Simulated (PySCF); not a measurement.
## Computed and published core binding energies of `C=CC`

The experiment to reproduce (core binding energies): C 1s of C1 290.23 eV [1]; C 1s of C1 290.25 eV [2]; C 1s of C2 290.73 eV [2]; C 1s of C2 290.76 eV [1]; C 1s of C3 290.81 eV [2]; C 1s of C3 290.86 eV [1]. Sources and the comparison follow the method.

Compound: C₃H₆.
Cartesian coordinates in Å at the PBE0-D3(BJ)/def2-SVP level; atoms count from 1:
```xyz
9
C3H6 angstrom
C      1.3582    0.0913   -0.2553
C      0.2776   -0.1076    0.5006
C     -1.1363   -0.0107    0.0323
H      1.2719    0.3495   -1.3162
H      2.3679    0.0038    0.1546
H      0.4193   -0.3646    1.5586
H     -1.6908    0.7552    0.6002
H     -1.1947    0.2451   -1.0360
H     -1.6723   -0.9620    0.1881
```

Theory: delta-SCF UKS SCAN, pcX-2 on the ionised atom, pcseg-1 elsewhere, spin-free X2C in PySCF. Binding energies are ΔSCF values: E(core-ionised, relaxed orbitals) − E(ground state) at a fixed geometry, referred to the vacuum level.

| atom | environment | level | this calculation (eV) | reference (eV) | difference (eV) | source |
| --- | --- | --- | --- | --- | --- | --- |
| C1 | terminal =CH2 carbon | C 1s | 290.16 | 290.23 | -0.07 | [1] |
| C1 | terminal =CH2 carbon | C 1s | 290.16 | 290.25 | -0.09 | [2] |
| C2 | alkene CH carbon | C 1s | 290.64 | 290.73 | -0.09 | [2] |
| C2 | alkene CH carbon | C 1s | 290.64 | 290.76 | -0.12 | [1] |
| C3 | allylic carbon | C 1s | 290.89 | 290.81 | +0.08 | [2] |
| C3 | allylic carbon | C 1s | 290.89 | 290.86 | +0.03 | [1] |

[1] measured, gas; Wang, Chong, Molecules 2025, 30, 2887 (The role of exchange energy in modeling core-electron binding energies of strongly polar bonds) Note: vertical.
[2] measured, gas; Chong, Molecules 2021, 26, 1947 (electron spectra of vapor-phase indole and four azaindoles)

How well does this level of theory reproduce the measurements here?

Over the 6 different measured values (3 distinct lines) the mean signed difference is -0.04 eV, the mean unsigned one 0.08 eV and the largest 0.12 eV. The calculation is vertical and has no vibrational structure, and measured positions depend on the energy calibration.

The listed C 1s values span 0.73 eV, from C1 (bonded to C (double bond) and 2 H) to C3 (bonded to C and 3 H). The widest gap between neighbouring values is 0.48 eV, between 290.16 and 290.64 eV.

Isolated species at its PBE0-D3(BJ)/def2-SVP geometry, gas phase.

Hardware: an x86-64 server with one thread, shared host. Cost: 12 s.
